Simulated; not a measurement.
# CF+ (triplet): correlated methods under varied settings

What do other methods and options give for CF+ (triplet) at this geometry, and how long do they take?

Computed with an electronic-structure code, Gaussian basis. Level: the settings change from run to run.

13 further runs of the same task are left out: 6 that didn't finish, 7 set aside as unsound or not needed. Runs told in other sessions of the task aren't counted.

## 1. The geometry

The geometry is a PBE0/def2-TZVP stationary point (not a proven minimum) of the parent state, kept for this charge and spin.

2 atoms, charge 1, spin multiplicity 3.

Atoms are counted from 1 here; the program's logs count them from 0.

Bond lengths: C1–F2 1.316 Å.

## 2. CASCI(2,6)/6-31G

The input, in.yaml:

```yaml
crystal:
  periodic: [false, false, false]
  atoms:
    - {symbol: C, position_ang: [0.000000, 0.000000, 0.000000]}
    - {symbol: F, position_ang: [0.000000, 0.000000, 1.315900]}
basis:
  gaussian: {orbitals: 6-31G}
total_charge: 1
magnetization: {spin_polarized: false, initial_magnetization: 2}
hamiltonian: {pseudopotentials: {relativity: none}}
correlation: {active_space: {window: {electrons: 2, orbitals: 6}, fixed_orbitals: true}}
output: {forces: true}
```

On the command line:

```sh
$ dft run in.yaml --threads 1 --pin off --events-out ev --progress --plain --max-ram 2393MiB
```

What it wrote:

```text
Functional definition: HF
  name "HF"
  cite "Fock, Z. Phys. 61, 126 (1930) doi:10.1007/BF01340294"
  parent pbe
  exchange = exact_x
  correlation = 0
202 factors; integrals over basis functions are off by at most 1.7e-4 eV
mean field evaluation 1: about -3712.1835 eV, gradient 5.1e1 eV
mean field evaluation 2: about -3712.1961 eV, gradient 5.1e1 eV
mean field evaluation 4: about -3718.1273 eV, gradient 6.3e0 eV
mean field evaluation 8: about -3718.4328 eV, gradient 1.9e-1 eV
mean field evaluation 16: about -3714.9308 eV, gradient 4.5e0 eV
mean field evaluation 32: about -3717.4439 eV, gradient 1.0e1 eV
mean field evaluation 64: about -3715.3649 eV, gradient 4.3e-2 eV
mean field -3718.43291749 eV, -136.6498892735 hartree, gradient 1.8e-6 eV, S^2 2.000000; 8 other end points of the search recorded, 0 dependent functions left out
reference -3718.43291749 eV, -136.6498892735 hartree; 8, 6 occupied and 10, 12 virtual orbitals, 202 factors
state -3718.43464454 eV, -136.6499527413 hartree
the calculation of the forces begins
Total energy: -3718.43464454 eV, -136.6499527413 hartree
Atom 0 at     0.000000     0.000000     0.000000 Å, force     0.000000    -0.000000     2.867498 eV/Å
Atom 1 at     0.000000     0.000000     1.315900 Å, force     0.000000    -0.000000    -2.867498 eV/Å
Dipole moment:     0.000000    -0.000000    -0.861272 e Å
```

It took 0.21 s on 1 thread of Arm Neoverse V1, shared host.

From the report: 8 determinants; active occupations 1.00, 1.00, 0.00, 0.00, 0.00, 0.00.

## 3. NEVPT2(2,10)/6-31G

The input, in.yaml:

```yaml
crystal:
  periodic: [false, false, false]
  atoms:
    - {symbol: C, position_ang: [0.000000, 0.000000, 0.000000]}
    - {symbol: F, position_ang: [0.000000, 0.000000, 1.315900]}
basis:
  gaussian: {orbitals: 6-31G, fitting: {mean_field: def2-universal-jkfit}}
total_charge: 1
magnetization: {spin_polarized: false, initial_magnetization: 2}
correlation: {method: sc_nevpt2, electrons: outside_noble_gas, active_space: {window: {electrons: 2, orbitals: 10}}}
scf: {lower_state_search: off}
```

Launched as before.

What it wrote (excerpt; [...] marks lines left out):

```text
Functional definition: HF
  name "HF"
  cite "Fock, Z. Phys. 61, 126 (1930) doi:10.1007/BF01340294"
  parent pbe
[...]
152 factors; integrals over basis functions are off by at most 3.9e-3 eV
[...]
mean field -3718.43234224 eV, -136.6498681334 hartree, gradient 2.9e-6 eV, S^2 2.000000; 0 other end points of the search recorded, 0 dependent functions left out
reference -3718.43234224 eV, -136.6498681334 hartree; 8, 6 occupied and 10, 12 virtual orbitals, 152 factors
state -3718.47769557 eV, -136.6515348377 hartree
state -3718.47769557 eV, -136.6515348377 hartree; corrected -3722.43123064 eV, -136.7968245714 hartree
WARN: 6 active orbitals are nearly empty or full. The corrections depend on them more than the energy does, and are more stable in an active space without them
Total energy: -3722.43123064 eV, -136.7968245714 hartree
Checks for a lower state left out: stability, starts, cluster_reference, orbital_swaps, neighbouring_geometries, increment
```

Wall time 0.27 s (1 thread of Arm Neoverse V1, shared host).

From the report: 24 determinants; active occupations 1.00, 1.00, 0.00, 0.00, 0.00, 0.00, 0.00, 0.00, 0.00, 0.00. The report marks this result as in doubt.

## 4. BCCD(T) on UHF/6-31G

The input, in.yaml:

```yaml
crystal:
  periodic: [false, false, false]
  atoms:
    - {symbol: C, position_ang: [0.000000, 0.000000, 0.000000]}
    - {symbol: F, position_ang: [0.000000, 0.000000, 1.315900]}
basis:
  gaussian: {orbitals: 6-31G}
total_charge: 1
magnetization: {spin_polarized: true, initial_magnetization: 2}
correlation: {method: bccd_t, electrons: outside_noble_gas}
output: {forces: true}
```

Same command.

What it wrote (excerpt; [...] marks lines left out):

```text
Functional definition: HF
  name "HF"
  cite "Fock, Z. Phys. 61, 126 (1930) doi:10.1007/BF01340294"
  parent pbe
[...]
202 factors; integrals over basis functions are off by at most 1.7e-4 eV
[...]
mean field -3718.50087277 eV, -136.6523865839 hartree, gradient 1.4e-6 eV, S^2 2.010842; 7 other end points of the search recorded, 0 dependent functions left out
determinant -3718.50087277 eV, -136.6523865839 hartree, with singles and doubles -3723.22735747 eV, -136.8260816929 hartree
determinant -3715.43847888 eV, -136.5398456842 hartree, with singles and doubles -3719.24000028 eV, -136.6795490190 hartree
determinant -3715.14712251 eV, -136.5291385352 hartree, with singles and doubles -3718.96636356 eV, -136.6694930547 hartree
2 core orbitals not correlated: weight in the atoms' cores, before any rotation towards them, 1.000 or more for the frozen orbitals, at most 0.000 for the correlated occupied ones
reference -3718.50087277 eV, -136.6523865839 hartree; 6, 4 occupied and 10, 12 virtual orbitals, 202 factors
second order -4.56118494 eV of doubles, -0.00000000 eV of singles
cycle   1  -4.65085480 eV  change    7.6e-2 eV  update   2.7e-2
[...]
cycle  13  -4.65694045 eV  change    3.0e-8 eV  update   1.1e-6
perturbative correction -0.24465588 eV, -0.0089909377 hartree
[...]
Total energy: -3723.40246910 eV, -136.8325169264 hartree
Atom 0 at     0.000000     0.000000     0.000000 Å, force    -0.000000     0.000000     1.070506 eV/Å
Atom 1 at     0.000000     0.000000     1.315900 Å, force     0.000000    -0.000000    -1.070506 eV/Å
Dipole moment:     0.000000     0.000000    -0.678140 e Å
```

It took 0.84 s on 1 thread of Arm Neoverse V1, shared host.

From the report: ⟨S²⟩ of the determinant 2.011 (pure triplet: 2.00); correlation -4.9016 eV; largest double amplitude 0.06.

## 5. HF (ROHF)/6-31G

The input, in.yaml:

```yaml
crystal:
  periodic: [false, false, false]
  atoms:
    - {symbol: C, position_ang: [0.000000, 0.000000, 0.000000]}
    - {symbol: F, position_ang: [0.000000, 0.000000, 1.315900]}
basis:
  gaussian: {orbitals: 6-31G}
total_charge: 1
magnetization: {spin_polarized: false, initial_magnetization: 2}
hamiltonian: {xc: hf}
output: {orbitals: {seedname: orbitals}}
```

Same command.

What it wrote:

```text
Functional definition: HF
  name "HF"
  cite "Fock, Z. Phys. 61, 126 (1930) doi:10.1007/BF01340294"
  parent pbe
  exchange = exact_x
  correlation = 0
202 factors; integrals over basis functions are off by at most 1.7e-4 eV
mean field evaluation 1: about -3712.1835 eV, gradient 5.1e1 eV
mean field evaluation 2: about -3712.1961 eV, gradient 5.1e1 eV
mean field evaluation 4: about -3718.1273 eV, gradient 6.3e0 eV
mean field evaluation 8: about -3718.4328 eV, gradient 1.9e-1 eV
mean field evaluation 16: about -3715.0062 eV, gradient 2.9e0 eV
mean field -3718.43291749 eV, -136.6498892735 hartree, gradient 2.3e-5 eV, S^2 2.000000; 0 other end points of the search recorded, 0 dependent functions left out
reference -3718.43291749 eV, -136.6498892735 hartree; 8, 6 occupied and 10, 12 virtual orbitals, 202 factors
Total energy: -3718.43291749 eV, -136.6498892735 hartree
```

Wall time 0.09 s (1 thread of Arm Neoverse V1, shared host).

## 6. CCSD on ROHF/6-31G

Changes to in.yaml since step 5:

```diff
@@ -9,3 +9,3 @@
 magnetization: {spin_polarized: false, initial_magnetization: 2}
-hamiltonian: {xc: hf}
-output: {orbitals: {seedname: orbitals}}
+correlation: {method: ccsd, electrons: valence, diis_vectors: 12}
+scf: {lower_state_search: off}
```

Launched as before.

What it wrote (excerpt; [...] marks lines left out):

```text
Functional definition: HF
  name "HF"
  cite "Fock, Z. Phys. 61, 126 (1930) doi:10.1007/BF01340294"
  parent pbe
[...]
202 factors; integrals over basis functions are off by at most 1.7e-4 eV
[...]
mean field -3718.43291749 eV, -136.6498892735 hartree, gradient 1.8e-6 eV, S^2 2.000000; 0 other end points of the search recorded, 0 dependent functions left out
2 core orbitals not correlated: weight in the atoms' cores, before any rotation towards them, 1.000 or more for the frozen orbitals, at most 0.000 for the correlated occupied ones
reference -3718.43291749 eV, -136.6498892735 hartree; 6, 4 occupied and 10, 12 virtual orbitals, 202 factors
second order -4.54436733 eV of doubles, -0.03628695 eV of singles
cycle   1  -4.37646333 eV  change    2.0e-1 eV  update   1.1e-1
[...]
cycle  12  -4.79733121 eV  change   -4.0e-6 eV  update   9.5e-6
Total energy: -3723.23024870 eV, -136.8261879436 hartree
Checks for a lower state left out: stability, starts, cluster_reference, orbital_swaps, neighbouring_geometries, increment
```

It took 0.3 s on 1 thread of Arm Neoverse V1, shared host.

From the report: correlation -4.7973 eV; T1 0.041; largest double amplitude 0.06.

## 7. MRCISD+Q(relaxed)(10,6)/6-31G

Changes to in.yaml since step 6:

```diff
@@ -9,3 +9,3 @@
 magnetization: {spin_polarized: false, initial_magnetization: 2}
-correlation: {method: ccsd, electrons: valence, diis_vectors: 12}
-scf: {lower_state_search: off}
+hamiltonian: {pseudopotentials: {relativity: scalar}}
+correlation: {method: fic_mrcisd_q_relaxed, electrons: all, active_space: {window: {electrons: 10, orbitals: 6}}}
```

The command is unchanged.

What it wrote (excerpt; [...] marks lines left out):

```text
Functional definition: HF
  name "HF"
  cite "Fock, Z. Phys. 61, 126 (1930) doi:10.1007/BF01340294"
  parent pbe
[...]
202 factors; integrals over basis functions are off by at most 1.7e-4 eV
[...]
mean field -3721.02520744 eV, -136.7451541721 hartree, gradient 1.8e-6 eV, S^2 2.000000; 8 other end points of the search recorded, 0 dependent functions left out
reference -3721.02520744 eV, -136.7451541721 hartree; 8, 6 occupied and 10, 12 virtual orbitals, 202 factors
state -3721.04752710 eV, -136.7459744045 hartree
contracted CI cycle   1: correlation 0.00000000 eV, 0.0000000000 hartree, residual 2.26e1 eV
contracted CI cycle   2: correlation -4.22149739 eV, -0.1551371676 hartree, residual 4.29e0 eV
contracted CI cycle   3: correlation -4.51600127 eV, -0.1659599857 hartree, residual 2.16e0 eV
contracted CI cycle   4: correlation -4.58605879 eV, -0.1685345522 hartree, residual 9.04e-1 eV
contracted CI cycle   5: correlation -4.59743704 eV, -0.1689526951 hartree, residual 4.13e-1 eV
contracted CI cycle   6: correlation -4.60003792 eV, -0.1690482756 hartree, residual 1.68e-1 eV
contracted CI cycle   7: correlation -4.60042303 eV, -0.1690624279 hartree, residual 6.10e-2 eV
contracted CI cycle   8: correlation -4.60048531 eV, -0.1690647169 hartree, residual 2.66e-2 eV
contracted CI cycle   9: correlation -4.60049525 eV, -0.1690650820 hartree, residual 1.02e-2 eV
contracted CI cycle  10: correlation -4.60049690 eV, -0.1690651429 hartree, residual 3.56e-3 eV
contracted CI cycle  11: correlation -4.60049707 eV, -0.1690651489 hartree, residual 1.21e-3 eV
state -3721.04752710 eV, -136.7459744045 hartree; corrected -3725.98885181 eV, -136.9275647381 hartree
Total energy: -3725.98885181 eV, -136.9275647381 hartree
Relativity: scalar
```

It took 0.93 s on 1 thread of Arm Neoverse V1, shared host.

From the report: 12 determinants; active occupations 2.00, 2.00, 2.00, 2.00, 1.00, 1.00.

## 8. CCSD(T)/6-31G

The input, in.yaml:

```yaml
crystal:
  periodic: [false, false, false]
  atoms:
    - {symbol: C, position_ang: [0.000000, 0.000000, 0.000000]}
    - {symbol: F, position_ang: [0.000000, 0.000000, 1.315900]}
basis:
  gaussian: {orbitals: 6-31G, point_charges: [{charge: 1.00, position_ang: [4.113, 0.121, 0.382]}]}
total_charge: 1
magnetization: {spin_polarized: true, initial_magnetization: 2}
hamiltonian: {xc: {name: PBE0}}
correlation: {method: ccsd_t, electrons: valence, diis_vectors: 2}
output: {forces: true}
```

The command is unchanged.

What it wrote (excerpt; [...] marks lines left out):

```text
Functional definition: PBE0
  name "PBE0"
  cite "Adamo & Barone, J. Chem. Phys. 110, 6158 (1999) doi:10.1063/1.478522"
  cite "Perdew, Burke & Ernzerhof, Phys. Rev. Lett. 77, 3865 (1996) doi:10.1103/PhysRevLett.77.3865"
  parent pbe
[...]
202 factors; integrals over basis functions are off by at most 1.7e-4 eV
[...]
mean field -3726.83769777 eV, -136.9587592516 hartree, gradient 1.9e-6 eV, S^2 2.013221; 2 other end points of the search recorded, 0 dependent functions left out
2 core orbitals not correlated: weight in the atoms' cores, before any rotation towards them, 1.000 or more for the frozen orbitals, at most 0.000 for the correlated occupied ones
reference -3714.65208288 eV, -136.5109461642 hartree; 6, 4 occupied and 10, 12 virtual orbitals, 202 factors
second order -5.25698160 eV of doubles, -0.31996978 eV of singles
cycle   1  -4.59449262 eV  change    9.5e-1 eV  update   1.4e-1
[...]
cycle  28  -5.05944787 eV  change    4.1e-8 eV  update   3.2e-8
perturbative correction -0.25201451 eV, -0.0092613623 hartree
[...]
Total energy: -3719.96354526 eV, -136.7061388065 hartree
Atom 0 at     0.000000     0.000000     0.000000 Å, force    -0.722173    -0.021246     0.934361 eV/Å
Atom 1 at     0.000000     0.000000     1.315900 Å, force    -0.071031    -0.002090    -0.985306 eV/Å
Dipole moment:    -0.028456    -0.000837    -0.670335 e Å
```

It took 1.9 s on 1 thread of Arm Neoverse V1, shared host.

From the report: ⟨S²⟩ of the determinant 2.013 (pure triplet: 2.00); correlation -5.3115 eV; T1 0.009; largest double amplitude 0.06. The orbitals are Kohn-Sham ones, so correlation energy and T1 don't compare with those on Hartree-Fock orbitals.

## 9. MRCISD+Q(relaxed)(2,9)/6-31G

The input, in.yaml:

```yaml
crystal:
  periodic: [false, false, false]
  atoms:
    - {symbol: C, position_ang: [0.000000, 0.000000, 0.000000]}
    - {symbol: F, position_ang: [0.000000, 0.000000, 1.315900]}
basis:
  gaussian: {orbitals: 6-31G}
total_charge: 1
magnetization: {spin_polarized: false, initial_magnetization: 2}
correlation: {method: fic_mrcisd_q_relaxed, electrons: outside_noble_gas, active_space: {window: {electrons: 2, orbitals: 9}}}
accuracy: high
scf: {lower_state_search: off}
```

Same command.

What it wrote (excerpt; [...] marks lines left out):

```text
Functional definition: HF
  name "HF"
  cite "Fock, Z. Phys. 61, 126 (1930) doi:10.1007/BF01340294"
  parent pbe
[...]
355 factors; integrals over basis functions are off by at most 3.6e-9 eV
[...]
mean field -3718.43315497 eV, -136.6498980006 hartree, gradient 2.8e-8 eV, S^2 2.000000; 0 other end points of the search recorded, 0 dependent functions left out
reference -3718.43315497 eV, -136.6498980006 hartree; 8, 6 occupied and 10, 12 virtual orbitals, 355 factors
state -3718.47850209 eV, -136.6515644767 hartree
contracted CI cycle   1: correlation 0.00000000 eV, 0.0000000000 hartree, residual 2.16e1 eV
contracted CI cycle   2: correlation -4.15423184 eV, -0.1526652043 hartree, residual 4.14e0 eV
contracted CI cycle   3: correlation -4.47783299 eV, -0.1645573272 hartree, residual 1.79e0 eV
contracted CI cycle   4: correlation -4.52327024 eV, -0.1662271153 hartree, residual 6.59e-1 eV
[...]
contracted CI cycle  12: correlation -4.53197845 eV, -0.1665471362 hartree, residual 2.53e-4 eV
contracted CI cycle  13: correlation -4.53197845 eV, -0.1665471363 hartree, residual 7.78e-5 eV
contracted CI cycle  14: correlation -4.53197845 eV, -0.1665471363 hartree, residual 2.31e-5 eV
contracted CI cycle  15: correlation -4.53197845 eV, -0.1665471363 hartree, residual 7.36e-6 eV
contracted CI cycle  16: correlation -4.53197845 eV, -0.1665471363 hartree, residual 2.43e-6 eV
contracted CI cycle  17: correlation -4.53197845 eV, -0.1665471363 hartree, residual 8.26e-7 eV
contracted CI cycle  18: correlation -4.53197845 eV, -0.1665471363 hartree, residual 3.14e-7 eV
state -3718.47850209 eV, -136.6515644767 hartree; corrected -3723.35960220 eV, -136.8309415970 hartree
WARN: 5 active orbitals are nearly empty or full. The corrections depend on them more than the energy does, and are more stable in an active space without them
Total energy: -3723.35960220 eV, -136.8309415970 hartree
Checks for a lower state left out: stability, starts, cluster_reference, orbital_swaps, neighbouring_geometries, increment
```

Wall time 3.8 s (1 thread of Arm Neoverse V1, shared host); peak memory 0.31 GiB.

From the report: 24 determinants; active occupations 1.00, 1.00, 0.00, 0.00, 0.00, 0.00, 0.00, 0.00, 0.00. The report marks this result as in doubt.

## 10. CCSDT(Q) on ROHF/6-31G

The input, in.yaml:

```yaml
crystal:
  periodic: [false, false, false]
  atoms:
    - {symbol: C, position_ang: [0.000000, 0.000000, 0.000000]}
    - {symbol: F, position_ang: [0.000000, 0.000000, 1.315900]}
basis:
  gaussian: {orbitals: 6-31G}
total_charge: 1
magnetization: {spin_polarized: false, initial_magnetization: 2}
correlation: {method: ccsdt_q, electrons: all, diis_vectors: 12}
accuracy: high
```

The command is unchanged.

What it wrote (excerpt; [...] marks lines left out):

```text
Functional definition: HF
  name "HF"
  cite "Fock, Z. Phys. 61, 126 (1930) doi:10.1007/BF01340294"
  parent pbe
[...]
355 factors; integrals over basis functions are off by at most 3.6e-9 eV
[...]
mean field -3718.43315497 eV, -136.6498980006 hartree, gradient 2.8e-8 eV, S^2 2.000000; 8 other end points of the search recorded, 0 dependent functions left out
[...]
determinant -3718.43315497 eV, -136.6498980006 hartree, with singles and doubles -3723.27840175 eV, -136.8279575357 hartree
determinant -3715.36384973 eV, -136.5371031135 hartree, with singles and doubles -3719.29169531 eV, -136.6814487763 hartree
determinant -3715.06119621 eV, -136.5259808017 hartree, with singles and doubles -3719.01743104 eV, -136.6713697500 hartree
reference -3718.43315497 eV, -136.6498980006 hartree; 8, 6 occupied and 10, 12 virtual orbitals, 355 factors
second order -4.59900021 eV of doubles, -0.03652501 eV of singles
cycle   1  -4.42645401 eV  change    2.1e-1 eV  update   1.2e-1
[...]
cycle  27  -5.05124419 eV  change   -1.5e-9 eV  update   1.2e-9
perturbative correction -0.00539014 eV, -0.0001980840 hartree
Total energy: -3723.48978930 eV, -136.8357258847 hartree
```

Run time: 7.5 s. Hardware: 1 thread of Arm Neoverse V1, shared host.

From the report: correlation -5.0566 eV; T1 0.033; largest double amplitude 0.08.

## 11. All runs side by side

Where basis and cores are those of an earlier FCI/6-31G run (-3723.4412 eV), and the records show the same count of frozen orbitals and kind of state, the miss against it is given; a blank cell means that this couldn't be shown. † marks a result that the program doubts.

| level | correlated | functions | energy (eV) | from FCI (meV) | time |
| --- | --- | --- | --- | --- | --- |
| CASCI(2,6)/6-31G |  | 18 | -3718.4346 |  | 0.21 s |
| NEVPT2(2,10)/6-31G † | outside noble gas | 18 | -3722.4312 | 1010.0 | 0.27 s |
| BCCD(T) on UHF/6-31G | outside noble gas | 18 | -3723.4025 | 38.8 | 0.84 s |
| HF (ROHF)/6-31G |  | 18 | -3718.4329 | 5008.3 | 0.09 s |
| CCSD on ROHF/6-31G | valence | 18 | -3723.2302 | 211.0 | 0.3 s |
| MRCISD+Q(relaxed)(10,6)/6-31G (relativity set) | all | 18 | -3725.9889 |  | 0.93 s |
| CCSD(T)/6-31G (beside a point charge, on PBE0 orbitals) | valence | 18 | -3719.9635 |  | 1.9 s |
| MRCISD+Q(relaxed)(2,9)/6-31G † | outside noble gas | 18 | -3723.3596 | 81.6 | 3.8 s |
| CCSDT(Q) on ROHF/6-31G | all | 18 | -3723.4898 |  | 7.5 s |

## 12. Outcome

| quantity | value |
| --- | --- |
| runs | 9 |
| quickest | HF (ROHF)/6-31G, 0.09 s |
| slowest | CCSDT(Q) on ROHF/6-31G, 7.5 s |

In words: Total energies in different bases, with other cores or another treatment of relativity can't be set against each other. CCSDT(Q) on ROHF/6-31G took 84 times as long as HF (ROHF)/6-31G; the jobs differ in more than the method. Among the correlated runs with a miss given, it spans +39 to +1010 meV. Hartree-Fock, CASSCF and CASCI lack dynamic correlation by design.
